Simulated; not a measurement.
Te:
```xyz
3
Lattice="4.3142 0.0000 0.0000 -2.1571 3.7362 0.0000 0.0000 0.0000 5.9734" Properties=species:S:1:pos:R:3 pbc="T T T"
Te     1.2289     0.0000     1.9911
Te    -0.6145     1.0643     3.9823
Te     1.5426     2.6719     0.0000
```

Relaxed with PBE+D3(BJ). Special points in fractions of this cell's reciprocal vectors: Γ (0.000, 0.000, 0.000); M (0.500, 0.000, 0.000); K (0.333, 0.333, 0.000); A (0.000, 0.000, 0.500); L (0.500, 0.000, 0.500); H (0.333, 0.333, 0.500).

Question: List the band energies nearest the Fermi level at these points for PBE+D3(BJ) in a plane-wave PAW code.

Answer: In eV from the Fermi level; about four levels below and three above (degenerate sets whole), none deeper than 8.9 eV; points with the same levels are listed once.

```csv
k,below,above
Γ,-2.65 -2.65 -1.83 -1.83 -1.21,0.93 0.93 1.63
M,-4.07 -3.94 -0.89 -0.78,0.50 0.52 2.44
K,-3.49 -3.49 -3.34 -3.31,2.95 2.95 3.14
A,-2.71 -2.71 -1.33 -0.90 -0.90,0.19 0.28 0.28
L,-3.71 -2.82 -2.56 -0.40,0.29 1.95 2.59
H,-0.94 -0.07 -0.07 -0.04,0.85 0.85 6.04
```

Space group P3_121 (trigonal Se type). The PBE+D3(BJ) relaxation kept the symmetry of its start. The measured gap is 0.33 eV (compiled measured gap; kind and temperature not stated; temperature not stated; as given in Manish Kothakonda, Aaron D. Kaplan, Eric B. Isaacs et al., ACS Materials Au (2022), arXiv:2208.02841), which this level misses. The Fermi level of a semimetal is unsure by some 0.05 eV on such meshes. Scalar-relativistic: spin–orbit coupling is off unless named, which matters more the heavier the elements.

Potentials: the later of the program's two PAW sets.
